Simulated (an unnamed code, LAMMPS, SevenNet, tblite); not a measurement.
## Wurtzite ZnS (high-temperature phase), elastic constant C12

Reference value: 66.3 GPa (measured, temperature not stated, no zero-point or thermal correction; as tabulated in Grünwald et al. (2012), arXiv:1201.2992).

```csv
level (code),value (GPa),cell (Å³/atom),difference (%)
Stillinger–Weber CdTeZnSeHgS0.sw (LAMMPS),64.3,19.75,-3.0
GFN1-xTB (tblite),38.7,22.48,-42
SevenNet-0,53.5,20.26,-19.3
LDA (unnamed code),65.7,18.58,-0.9
PBE (unnamed code),51.2,20.18,-23
PBEsol (unnamed code),59.6,19.22,-10.1
r²SCAN (unnamed code),58.9,19.59,-11.2
HSE06 (unnamed code),56.0,19.98,-15.5
PBE0 (unnamed code),56.9,19.92,-14.2
```

Leaving aside Stillinger–Weber CdTeZnSeHgS0.sw (doubt noted below): The reference's temperature isn't stated, so close values are not ranked against it. Off by more than 25 %, or 35 % on the side where a correction would as a rule narrow the miss (bounds picked here): GFN1-xTB (-42 %).

The measured value isn't corrected to a static lattice, so vibrations enter the comparison.  Stillinger–Weber CdTeZnSeHgS0.sw: the potential file covers more elements than this solid holds. GFN1-xTB: the method was fitted mainly to molecules. GFN1-xTB: the run uses a supercell at the zone centre in place of a k mesh. Each level is taken at its own relaxed cell. Cutoffs and k meshes differ between the levels. The unnamed code's density-functional and Hartree–Fock values are scalar-relativistic unless marked +SOC, with PAW data made under PBE.

Empirical potentials (Stillinger–Weber CdTeZnSeHgS0.sw) are fitted to chosen data: where that held the value shown, agreement is built in, and what lay outside the fit can be far off. Machine-learned potentials (SevenNet-0) are trained on DFT data: a solid inside that data is no test of them.

Differences are worked out from the printed values.

The unnamed code is a quantum-chemistry and plane-wave program.
